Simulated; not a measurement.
# B2H (quartet): one geometry, many settings at a displaced geometry (v2), part 2 of 2

Gaussian basis; the settings change from run to run. Earlier steps stand in the parts before.

## (7) MRCISD+Q(relaxed)(7,6)/cc-pVDZ

Contents of in.yaml:

```yaml
crystal:
  periodic: [false, false, false]
  atoms:
    - {symbol: B, position_ang: [0.084376, 0.005225, 0.109058]}
    - {symbol: B, position_ang: [-0.080498, 0.013599, -1.399776]}
    - {symbol: H, position_ang: [-0.003878, -0.018825, 1.290718]}
basis:
  gaussian: {orbitals: cc-pVDZ}
magnetization: {spin_polarized: false, initial_magnetization: 3}
correlation: {method: fic_mrcisd_q_relaxed, electrons: outside_noble_gas, active_space: {window: {electrons: 7, orbitals: 6}, states: [{multiplicity: 4, weights: [1, 0.5, 0.5, 1]}, {multiplicity: 6, weights: [1]}], root: 0}}
scf: {lower_state_search: full}
```

The run is started by

```bash
> dft run in.yaml --threads 1 --pin off --events-out ev --progress --plain --max-ram 2393MiB
```

Output:

```text
Functional definition: HF
  name "HF"
  cite "Fock, Z. Phys. 61, 126 (1930) doi:10.1007/BF01340294"
  parent pbe
  exchange = exact_x
  correlation = 0
566 factors; integrals over basis functions are off by at most 1.2e-7 eV
mean field evaluation 1: about -1353.5152 eV, gradient 1.0e1 eV
mean field evaluation 2: about -1353.5181 eV, gradient 1.0e1 eV
mean field evaluation 4: about -1354.9539 eV, gradient 1.2e0 eV
mean field evaluation 8: about -1354.9944 eV, gradient 1.6e-3 eV
mean field evaluation 16: about -1308.0017 eV, gradient 8.1e1 eV
mean field evaluation 32: about -1354.9900 eV, gradient 3.4e-1 eV
mean field evaluation 64: about -1352.3326 eV, gradient 2.4e1 eV
mean field -1354.99440726 eV, -49.7951260184 hartree, gradient 2.7e-6 eV, S^2 3.750000; 5 other end points of the search recorded, 0 dependent functions left out
reference -1354.99440726 eV, -49.7951260184 hartree; 7, 4 occupied and 26, 29 virtual orbitals, 566 factors
state -1355.01996436 eV, -49.7960652246 hartree
state -1351.10685416 eV, -49.6522610772 hartree
state -1350.05169021 eV, -49.6134845173 hartree
state -1349.73802798 eV, -49.6019576428 hartree
contracted CI cycle   1: correlation 0.00000000 eV, 0.0000000000 hartree, residual 1.32e1 eV
contracted CI cycle   2: correlation -3.16946929 eV, -0.1164758482 hartree, residual 2.75e0 eV
contracted CI cycle   3: correlation -3.32643286 eV, -0.1222441530 hartree, residual 8.50e-1 eV
contracted CI cycle   4: correlation -3.34072296 eV, -0.1227693045 hartree, residual 3.15e-1 eV
contracted CI cycle   5: correlation -3.34289662 eV, -0.1228491849 hartree, residual 1.25e-1 eV
contracted CI cycle   6: correlation -3.34326226 eV, -0.1228626219 hartree, residual 5.17e-2 eV
contracted CI cycle   7: correlation -3.34333119 eV, -0.1228651552 hartree, residual 2.08e-2 eV
contracted CI cycle   8: correlation -3.34334304 eV, -0.1228655907 hartree, residual 1.03e-2 eV
contracted CI cycle   9: correlation -3.34334541 eV, -0.1228656775 hartree, residual 3.93e-3 eV
contracted CI cycle  10: correlation -3.34334574 eV, -0.1228656896 hartree, residual 1.63e-3 eV
contracted CI cycle  11: correlation -3.34334579 eV, -0.1228656917 hartree, residual 6.77e-4 eV
state -1355.01996436 eV, -49.7960652246 hartree; corrected -1358.63441595 eV, -49.9288938707 hartree
contracted CI cycle   1: correlation 0.00000000 eV, 0.0000000000 hartree, residual 1.24e1 eV
contracted CI cycle   2: correlation -2.76402446 eV, -0.1015760252 hartree, residual 2.28e0 eV
contracted CI cycle   3: correlation -2.87197463 eV, -0.1055431210 hartree, residual 7.01e-1 eV
contracted CI cycle   4: correlation -2.88130171 eV, -0.1058858849 hartree, residual 2.43e-1 eV
contracted CI cycle   5: correlation -2.88258834 eV, -0.1059331677 hartree, residual 9.03e-2 eV
contracted CI cycle   6: correlation -2.88278617 eV, -0.1059404376 hartree, residual 4.28e-2 eV
contracted CI cycle   7: correlation -2.88284621 eV, -0.1059426442 hartree, residual 2.41e-2 eV
contracted CI cycle   8: correlation -2.88286949 eV, -0.1059434996 hartree, residual 1.65e-2 eV
contracted CI cycle   9: correlation -2.88287918 eV, -0.1059438559 hartree, residual 8.06e-3 eV
contracted CI cycle  10: correlation -2.88288103 eV, -0.1059439237 hartree, residual 3.49e-3 eV
contracted CI cycle  11: correlation -2.88288134 eV, -0.1059439352 hartree, residual 1.47e-3 eV
contracted CI cycle  12: correlation -2.88288140 eV, -0.1059439374 hartree, residual 6.47e-4 eV
state -1351.10685416 eV, -49.6522610772 hartree; corrected -1354.18119682 eV, -49.7652410860 hartree
contracted CI cycle   1: correlation 0.00000000 eV, 0.0000000000 hartree, residual 1.28e1 eV
contracted CI cycle   2: correlation -3.15398113 eV, -0.1159066686 hartree, residual 2.78e0 eV
contracted CI cycle   3: correlation -3.33715025 eV, -0.1226380097 hartree, residual 1.69e0 eV
contracted CI cycle   4: correlation -3.40937310 eV, -0.1252921504 hartree, residual 1.24e0 eV
contracted CI cycle   5: correlation -3.36464988 eV, -0.1236486024 hartree, residual 1.14e0 eV
contracted CI cycle   6: correlation -3.38208454 eV, -0.1242893146 hartree, residual 5.04e-1 eV
contracted CI cycle   7: correlation -3.39459667 eV, -0.1247491268 hartree, residual 4.01e-1 eV
contracted CI cycle   8: correlation -3.40008752 eV, -0.1249509118 hartree, residual 2.90e-1 eV
contracted CI cycle   9: correlation -3.40459980 eV, -0.1251167348 hartree, residual 6.11e-1 eV
contracted CI cycle  10: correlation -3.40463974 eV, -0.1251182025 hartree, residual 5.56e-1 eV
contracted CI cycle  11: correlation -3.40285733 eV, -0.1250527003 hartree, residual 1.11e-1 eV
contracted CI cycle  12: correlation -3.40317224 eV, -0.1250642731 hartree, residual 5.64e-2 eV
contracted CI cycle  13: correlation -3.40327266 eV, -0.1250679636 hartree, residual 4.20e-2 eV
contracted CI cycle  14: correlation -3.40327378 eV, -0.1250680046 hartree, residual 3.31e-2 eV
contracted CI cycle  15: correlation -3.40327252 eV, -0.1250679582 hartree, residual 2.71e-2 eV
contracted CI cycle  16: correlation -3.40329439 eV, -0.1250687620 hartree, residual 1.51e-2 eV
contracted CI cycle  17: correlation -3.40330061 eV, -0.1250689906 hartree, residual 7.85e-3 eV
contracted CI cycle  18: correlation -3.40330212 eV, -0.1250690459 hartree, residual 1.69e-2 eV
contracted CI cycle  19: correlation -3.40329704 eV, -0.1250688594 hartree, residual 3.39e-2 eV
contracted CI cycle  20: correlation -3.40330233 eV, -0.1250690537 hartree, residual 2.97e-3 eV
contracted CI cycle  21: correlation -3.40330255 eV, -0.1250690619 hartree, residual 1.37e-3 eV
contracted CI cycle  22: correlation -3.40330263 eV, -0.1250690648 hartree, residual 1.68e-3 eV
contracted CI cycle  23: correlation -3.40330263 eV, -0.1250690649 hartree, residual 1.53e-3 eV
contracted CI cycle  24: correlation -3.40330261 eV, -0.1250690640 hartree, residual 4.90e-4 eV
contracted CI cycle  25: correlation -3.40330261 eV, -0.1250690642 hartree, residual 2.29e-4 eV
state -1350.05169021 eV, -49.6134845173 hartree; corrected -1353.96364085 eV, -49.7572460516 hartree
contracted CI cycle   1: correlation 0.00000000 eV, 0.0000000000 hartree, residual 1.24e1 eV
contracted CI cycle   2: correlation -2.91811077 eV, -0.1072385928 hartree, residual 2.67e0 eV
contracted CI cycle   3: correlation -3.08914159 eV, -0.1135238596 hartree, residual 1.08e0 eV
contracted CI cycle   4: correlation -3.11482383 eV, -0.1144676644 hartree, residual 4.89e-1 eV
contracted CI cycle   5: correlation -3.11829373 eV, -0.1145951811 hartree, residual 3.39e-1 eV
contracted CI cycle   6: correlation -3.11471149 eV, -0.1144635360 hartree, residual 6.67e-1 eV
contracted CI cycle   7: correlation -3.12115347 eV, -0.1147002744 hartree, residual 2.93e-1 eV
contracted CI cycle   8: correlation -3.12282925 eV, -0.1147618581 hartree, residual 1.32e-1 eV
contracted CI cycle   9: correlation -3.12345430 eV, -0.1147848284 hartree, residual 9.02e-2 eV
contracted CI cycle  10: correlation -3.12368411 eV, -0.1147932736 hartree, residual 3.94e-2 eV
contracted CI cycle  11: correlation -3.12374953 eV, -0.1147956779 hartree, residual 3.08e-2 eV
contracted CI cycle  12: correlation -3.12378325 eV, -0.1147969170 hartree, residual 2.17e-2 eV
contracted CI cycle  13: correlation -3.12380626 eV, -0.1147977626 hartree, residual 2.24e-2 eV
contracted CI cycle  14: correlation -3.12381714 eV, -0.1147981625 hartree, residual 1.46e-2 eV
contracted CI cycle  15: correlation -3.12381712 eV, -0.1147981619 hartree, residual 1.48e-2 eV
contracted CI cycle  16: correlation -3.12382282 eV, -0.1147983713 hartree, residual 1.58e-2 eV
contracted CI cycle  17: correlation -3.12383036 eV, -0.1147986483 hartree, residual 1.06e-2 eV
contracted CI cycle  18: correlation -3.12383528 eV, -0.1147988290 hartree, residual 8.26e-3 eV
contracted CI cycle  19: correlation -3.12383735 eV, -0.1147989053 hartree, residual 4.73e-3 eV
contracted CI cycle  20: correlation -3.12383795 eV, -0.1147989271 hartree, residual 2.38e-3 eV
contracted CI cycle  21: correlation -3.12383808 eV, -0.1147989321 hartree, residual 1.29e-3 eV
state -1349.73802798 eV, -49.6019576428 hartree; corrected -1353.11689893 eV, -49.7261288600 hartree
state -1347.27021171 eV, -49.5112670679 hartree
contracted CI cycle   1: correlation 0.00000000 eV, 0.0000000000 hartree, residual 1.13e1 eV
contracted CI cycle   2: correlation -2.51052761 eV, -0.0922601879 hartree, residual 2.18e0 eV
contracted CI cycle   3: correlation -2.65453146 eV, -0.0975522317 hartree, residual 1.32e0 eV
contracted CI cycle   4: correlation -2.69928369 eV, -0.0991968459 hartree, residual 5.70e-1 eV
contracted CI cycle   5: correlation -2.71113637 eV, -0.0996324239 hartree, residual 3.42e-1 eV
contracted CI cycle   6: correlation -2.71516882 eV, -0.0997806137 hartree, residual 1.56e-1 eV
contracted CI cycle   7: correlation -2.71578711 eV, -0.0998033354 hartree, residual 4.58e-2 eV
contracted CI cycle   8: correlation -2.71583318 eV, -0.0998050284 hartree, residual 1.51e-2 eV
contracted CI cycle   9: correlation -2.71583835 eV, -0.0998052187 hartree, residual 6.29e-3 eV
contracted CI cycle  10: correlation -2.71583939 eV, -0.0998052567 hartree, residual 2.32e-3 eV
contracted CI cycle  11: correlation -2.71583953 eV, -0.0998052618 hartree, residual 1.01e-3 eV
contracted CI cycle  12: correlation -2.71583956 eV, -0.0998052629 hartree, residual 5.21e-4 eV
state -1347.27021171 eV, -49.5112670679 hartree; corrected -1350.20440310 eV, -49.6190966124 hartree
Total energy: -1358.63441595 eV, -49.9288938707 hartree
```

It took 1.6 s on 1 thread of Intel Xeon 6975P-C, shared host.

From the report: 55 determinants; active occupations (of the averaged states) 2.00, 1.58, 1.01, 0.90, 0.88, 0.63.

## (8) BCCD on ROHF/6-31++G**

Contents of in.yaml:

```yaml
crystal:
  periodic: [false, false, false]
  atoms:
    - {symbol: B, position_ang: [0.084376, 0.005225, 0.109058]}
    - {symbol: B, position_ang: [-0.080498, 0.013599, -1.399776]}
    - {symbol: H, position_ang: [-0.003878, -0.018825, 1.290718]}
basis:
  gaussian: {orbitals: "6-31++G**"}
magnetization: {spin_polarized: false, initial_magnetization: 3}
correlation: {method: bccd, electrons: outside_noble_gas}
accuracy: high
scf: {lower_state_search: light}
```

Same command.

Output, shortened:

```text
Functional definition: HF
  name "HF"
  cite "Fock, Z. Phys. 61, 126 (1930) doi:10.1007/BF01340294"
  parent pbe
[...]
771 factors; integrals over basis functions are off by at most 3.3e-9 eV
[...]
mean field -1354.93303538 eV, -49.7928706437 hartree, gradient 8.6e-8 eV, S^2 3.750000; 0 other end points of the search recorded, 0 dependent functions left out
[...]
2 core orbitals not correlated: weight in the atoms' cores, before any rotation towards them, 1.000 or more for the frozen orbitals, at most 0.000 for the correlated occupied ones
reference -1354.93303538 eV, -49.7928706437 hartree; 5, 2 occupied and 37, 40 virtual orbitals, 771 factors
second order -2.85045606 eV of doubles, -0.02374048 eV of singles
cycle   1  -3.32946679 eV  change   -4.5e-1 eV  update   5.5e-2
[...]
cycle  24  -3.50702233 eV  change   2.9e-10 eV  update  4.3e-10
Total energy: -1358.44005771 eV, -49.9217513372 hartree
```

Wall time 1.8 s (1 thread of Intel Xeon 6975P-C, shared host).

From the report: correlation -3.5070 eV; largest double amplitude 0.05.

## (9) CISDTQ/STO-3G

Contents of in.yaml:

```yaml
crystal:
  periodic: [false, false, false]
  atoms:
    - {symbol: B, position_ang: [0.084376, 0.005225, 0.109058]}
    - {symbol: B, position_ang: [-0.080498, 0.013599, -1.399776]}
    - {symbol: H, position_ang: [-0.003878, -0.018825, 1.290718]}
basis:
  gaussian: {orbitals: STO-3G}
magnetization: {spin_polarized: false, initial_magnetization: 3}
correlation: {active_space: {ras: {orbitals: [2, 3, 4], electrons: 7, max_holes: 4, max_particles: 4}, fixed_orbitals: true}}
output: {forces: true}
```

The command is unchanged.

Output, shortened:

```text
Functional definition: HF
  name "HF"
  cite "Fock, Z. Phys. 61, 126 (1930) doi:10.1007/BF01340294"
  parent pbe
[...]
137 factors; integrals over basis functions are off by at most 2.4e-4 eV
[...]
a density is far from that of the atoms, so the factors are made again for it
144 factors; integrals over basis functions are off by at most 1.4e-5 eV
[...]
mean field -1336.21746721 eV, -49.1050861994 hartree, gradient 1.3e-6 eV, S^2 3.750000; 3 other end points of the search recorded, 0 dependent functions left out
reference -1336.21746721 eV, -49.1050861994 hartree; 7, 4 occupied and 4, 7 virtual orbitals, 144 factors
state -1338.37002703 eV, -49.1841913136 hartree
[...]
Total energy: -1338.37002703 eV, -49.1841913136 hartree
Atom 0 at     0.084376     0.005225     0.109058 Å, force    -0.565404    -0.032558    -0.902102 eV/Å
Atom 1 at    -0.080498     0.013599    -1.399776 Å, force     0.311889     0.007986     1.192974 eV/Å
Atom 2 at    -0.003878    -0.018825     1.290718 Å, force     0.253515     0.024572    -0.290872 eV/Å
Dipole moment:     0.008683     0.001586    -0.061888 e Å
```

It took 0.3 s on 1 thread of Intel Xeon 6975P-C, shared host.

From the report: 2,130 determinants.

## (10) NEVPT2(3,6)/def2-mTZVP

Contents of in.yaml:

```yaml
crystal:
  periodic: [false, false, false]
  atoms:
    - {symbol: B, position_ang: [0.084376, 0.005225, 0.109058]}
    - {symbol: B, position_ang: [-0.080498, 0.013599, -1.399776]}
    - {symbol: H, position_ang: [-0.003878, -0.018825, 1.290718]}
basis:
  gaussian: {orbitals: def2-mTZVP}
magnetization: {spin_polarized: false, initial_magnetization: 3}
correlation: {method: sc_nevpt2, electrons: outside_noble_gas, active_space: {window: {electrons: 3, orbitals: 6}}}
```

The command is unchanged.

Output:

```text
Functional definition: HF
  name "HF"
  cite "Fock, Z. Phys. 61, 126 (1930) doi:10.1007/BF01340294"
  parent pbe
  exchange = exact_x
  correlation = 0
387 factors; integrals over basis functions are off by at most 9.5e-4 eV
mean field evaluation 1: about -1353.5698 eV, gradient 1.1e1 eV
mean field evaluation 2: about -1353.5851 eV, gradient 1.1e1 eV
mean field evaluation 4: about -1355.1311 eV, gradient 1.2e0 eV
mean field evaluation 8: about -1355.1762 eV, gradient 2.2e-3 eV
mean field -1355.17620788 eV, -49.8018070680 hartree, gradient 3.0e-6 eV, S^2 3.750000; 0 other end points of the search recorded, 0 dependent functions left out
reference -1355.17620788 eV, -49.8018070680 hartree; 7, 4 occupied and 34, 37 virtual orbitals, 387 factors
state -1355.59376246 eV, -49.8171519160 hartree
state -1355.59376246 eV, -49.8171519160 hartree; corrected -1358.03239315 eV, -49.9067699409 hartree
Total energy: -1358.03239315 eV, -49.9067699409 hartree
```

It took 0.42 s on 1 thread of Intel Xeon 6975P-C, shared host.

From the report: 12 determinants; active occupations 1.00, 0.98, 0.98, 0.02, 0.02, 0.00.

## (11) All runs side by side

 † marks a result that the program doubts.

| level | correlated | functions | energy (eV) | time |
| --- | --- | --- | --- | --- |
| MRCISD+Q(relaxed)(5,4)/6-31G* † | outside noble gas | 32 | -1358.2500 | 0.36 s |
| MRCISD+Q(relaxed)(5,7)/6-31G (lowest root of an average, relativity set) † | outside noble gas | 20 | -1357.2542 | 2.6 s |
| BCCD on UHF/STO-3G | outside noble gas | 11 | -1338.3297 | 0.18 s |
| BCCD/6-31G (on PBE orbitals) | outside noble gas | 20 | -1356.7651 | 0.39 s |
| CISD/def2-SVPD | outside noble gas | 48 | -1357.2631 | 3.5 s |
| MRCISD+Q(relaxed)(7,6)/cc-pVDZ (lowest root of an average) | outside noble gas | 33 | -1358.6344 | 1.6 s |
| BCCD on ROHF/6-31++G** | outside noble gas | 44 | -1358.4401 | 1.8 s |
| CISDTQ/STO-3G | outside noble gas | 11 | -1338.3700 | 0.3 s |
| NEVPT2(3,6)/def2-mTZVP | outside noble gas | 41 | -1358.0324 | 0.42 s |

## (12) Outcome

This closing draws on all 2 parts.

| quantity | value |
| --- | --- |
| runs | 9 |
| quickest | BCCD on UHF/STO-3G, 0.18 s |
| slowest | CISD/def2-SVPD, 3.5 s |

In words: Total energies in different bases, with other cores or another treatment of relativity can't be set against each other. CISD/def2-SVPD took 20 times as long as BCCD on UHF/STO-3G; the jobs differ in more than the method.
